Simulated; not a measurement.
# AlC2+ (triplet): inputs that go wrong

3 inputs are run for AlC2+ (triplet) as typed; the log has to tell whether the result can be used and what must change.

Program: an electronic-structure code, Gaussian basis. Level of theory: the settings change from run to run. These are calculated values, not measurements.

28 further runs of the same task are left out: 2 for a known fault of the program, 14 that didn't finish, 12 set aside as unsound or not needed. Runs told in other sessions of the task aren't counted.

## Step 1: What is computed

The geometry is a PBE0/def2-TZVP stationary point (not a proven minimum) of the parent state, kept for this charge and spin.

3 atoms, charge 1, spin multiplicity 3.

Atoms are counted from 1 here; the program's logs count them from 0.

Bond lengths: C1–Al2 1.931 Å, Al2–C3 1.931 Å. Angles: C1–Al2–C3 180.0°.

Coordinates:

```xyz
3
C2Al
C     0.0000    0.0000    1.9314
Al    0.0000    0.0000    0.0000
C     0.0000    0.0000   -1.9314
```

## Step 2: Input 1

File in.yaml:

```yaml
crystal:
  periodic: [false, false, false]
  atoms:
    - {symbol: C, position_ang: [0.000000, 0.000000, 1.931400]}
    - {symbol: Al, position_ang: [0.000000, 0.000000, 0.000000]}
    - {symbol: C, position_ang: [0.000000, 0.000000, -1.931400]}
basis:
  gaussian: {orbitals: cc-pVDZ, point_charges: [{charge: -0.50, position_ang: [2.702, 0.442, -0.949]}]}
total_charge: 1
magnetization: {spin_polarized: false, initial_magnetization: 2}
hamiltonian: {xc: pbe}
correlation: {active_space: {window: {electrons: 4, orbitals: 4}}}
scf: {lower_state_search: off}
```

The run is started by

```
$ dft run in.yaml --threads 1 --pin off --events-out ev --progress --plain --max-ram 2393MiB
```

The log of the run:

```text
Error: invalid value for `correlation.active_space`: it starts from restricted Hartree–Fock orbitals; set hamiltonian.xc: hf without magnetization.spin_polarized
```

Run time: 0.03 s. Hardware: 1 thread of Arm Neoverse V2, shared host.

What is wrong: The run was refused. An active space is asked on a functional's orbitals. To mend it, start from Hartree-Fock.

## Step 3: Input 2

File in.yaml:

```yaml
crystal:
  periodic: [false, false, false]
  atoms:
    - {symbol: C, position_ang: [0.000000, 0.000000, 1.931400]}
    - {symbol: Al, position_ang: [0.000000, 0.000000, 0.000000]}
    - {symbol: C, position_ang: [0.000000, 0.000000, -1.931400]}
basis:
  gaussian: {orbitals: cc-pVDZ}
total_charge: 1
magnetization: {spin_polarized: false, initial_magnetization: 2}
correlation: {active_space: {ras: {orbitals: [4, 2, 33], electrons: 30, max_holes: 2, max_particles: 2}, fixed_orbitals: true}}
```

Launched as before.

The log of the run:

```text
Functional definition: HF
  name "HF"
  cite "Fock, Z. Phys. 61, 126 (1930) doi:10.1007/BF01340294"
  parent pbe
  exchange = exact_x
  correlation = 0
448 factors; integrals over basis functions are off by at most 5.6e-4 eV
mean field evaluation 1: about -8622.4038 eV, gradient 1.1e1 eV
mean field evaluation 2: about -8622.4051 eV, gradient 1.1e1 eV
mean field evaluation 4: about -8623.6458 eV, gradient 2.3e0 eV
mean field evaluation 8: about -8623.7639 eV, gradient 9.0e-4 eV
mean field evaluation 16: about -8623.7639 eV, gradient 3.5e-4 eV
mean field evaluation 32: about -8623.7638 eV, gradient 5.2e-2 eV
mean field evaluation 64: about -8625.9811 eV, gradient 7.7e-2 eV
mean field evaluation 96: about -8625.9584 eV, gradient 2.8e-1 eV
mean field evaluation 128: about -8624.8339 eV, gradient 1.1e-2 eV
mean field evaluation 160: about -8623.6436 eV, gradient 2.3e0 eV
mean field -8625.98168993 eV, -316.9989802046 hartree, gradient 7.6e-7 eV, S^2 2.000000; 18 other end points of the search recorded, 0 dependent functions left out
reference -8625.98168993 eV, -316.9989802046 hartree; 13, 11 occupied and 33, 35 virtual orbitals, 448 factors
Error: 30 electrons in 39 orbitals form no window around the highest filled level of the reference
```

It took 1.4 s on 1 thread of Arm Neoverse V2, shared host.

What is wrong: The run stopped with an error. The electron count of the restricted space is wrong. Cure: count the correlated electrons again.

## Step 4: Input 3

File in.yaml:

```yaml
crystal:
  periodic: [false, false, false]
  atoms:
    - {symbol: C, position_ang: [0.000000, 0.300000, 0.300000]}
    - {symbol: Al, position_ang: [0.000000, 0.000000, 0.000000]}
    - {symbol: C, position_ang: [0.000000, 0.000000, -1.931400]}
basis:
  gaussian: {orbitals: cc-pVDZ, point_charges: [{charge: 0.50, position_ang: [4.031, -0.387, -0.137]}]}
total_charge: 1
magnetization: {spin_polarized: true, initial_magnetization: 2}
hamiltonian: {xc: {name: PBE}}
correlation: {method: bccd_t, electrons: valence}
```

Same command.

The log of the run, cut to the lines that bear on the results:

```text
Functional definition: PBE
  name "PBE"
  cite "Perdew, Burke & Ernzerhof, Phys. Rev. Lett. 77, 3865 (1996) doi:10.1103/PhysRevLett.77.3865"
  parent pbe
[...]
454 factors; integrals over basis functions are off by at most 4.2e-4 eV
[...]
a density is far from that of the atoms, so the factors are made again for it
499 factors; integrals over basis functions are off by at most 4.0e-4 eV
[...]
mean field -8232.17339532 eV, -302.5267923106 hartree, gradient 2.9e-6 eV, S^2 2.144550; 11 other end points of the search recorded, 0 dependent functions left out
7 core orbitals not correlated: weight in the atoms' cores, before any rotation towards them, 0.946 or more for the frozen orbitals, at most 0.039 for the correlated occupied ones
reference -8210.88454686 eV, -301.7444415597 hartree; 6, 4 occupied and 33, 35 virtual orbitals, 499 factors
second order -5.56587355 eV of doubles, -0.53649495 eV of singles
cycle   1  -6.07003082 eV  change   -6.4e-1 eV  update   8.9e-2
[...]
cycle  26  -6.49695466 eV  change   -9.6e-7 eV  update   4.3e-6
perturbative correction -0.29376974 eV, -0.0107958389 hartree
WARN: these amplitudes may be one of several solutions (largest doubles amplitude 0.09, level shift 3.16 eV)
Total energy: -8217.67527126 eV, -301.9939960784 hartree
```

Run time: 13 s. Hardware: 1 thread of Arm Neoverse V2, shared host.

What is wrong: The run converged, which proves nothing about the input. One atom lies on top of another. The shortest distance is 0.42 Å, against 1.93 Å in the geometry of step 1. Its energy belongs to another geometry. Cure: restore its position.

## Step 5: Summary

```
input                level                ended                                                cause    time
    1  CASSCF(4,4)/cc-pVDZ              refused  an active space is asked on a functional's orbitals  0.03 s
    2         CISD/cc-pVDZ  stopped by an error  the electron count of the restricted space is wrong   1.4 s
    3      BCCD(T)/cc-pVDZ            converged                      one atom lies on top of another    13 s
```

1 refused, 1 stopped by an error, 1 converged. The input that converges on a wrong geometry or spin is the dangerous one: no error points at it, so geometry and ⟨S²⟩ have to be checked.
